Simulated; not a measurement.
How well does each level of theory give the band gap of rock-salt SrO?

Reference value: 5.63 eV (measured, zero-point renormalisation of 326 meV (computed, non-adiabatic AHC, without the lattice-expansion part) added back here to the 80 K gap 5.3 eV; inputs from Miglio et al. (2020), arXiv:2011.12765).

**Question.** Which of these levels comes closest to the reference?
A. BLYP
B. G0W0@r²SCAN
C. B3LYP (VWN-RPA form)
D. G0W0@PBE0

**Answer.** B, G0W0@r²SCAN

| level (code) | value (eV) | cell (Å³/atom) | error (eV) |
|---|---|---|---|
| BLYP | 3.46 | 17.17 | -2.17 |
| B3LYP (VWN-RPA form) | 5.22 | 17.17 | -0.41 |
| G0W0@PBE0 | 6.30 | 17.17 | +0.67 |
| G0W0@r²SCAN | 5.55 | 17.17 | -0.08 |

Closest of the ranked levels: G0W0@r²SCAN (-0.08 eV). Among them BLYP (-2.17 eV) misses by most. Of the ranked levels only G0W0@r²SCAN lands within 0.2 eV.

Density-functional gaps are differences of (generalised) Kohn–Sham levels of a static lattice; semilocal ones lie below quasiparticle gaps as a rule. Measured gaps hold zero-point and thermal shifts unless a correction is named. Levels without +SOC have no spin–orbit coupling; where heavier elements are present it shifts gaps, mostly down, and can invert bands.  G0W0@PBE0: GW on a hybrid start was not checked against another program. Values are at the measured cell. Cutoffs and k meshes differ between the levels. The program's density-functional and Hartree–Fock values are scalar-relativistic unless marked +SOC, with PAW data made under PBE.

Differences are worked out from the printed values.
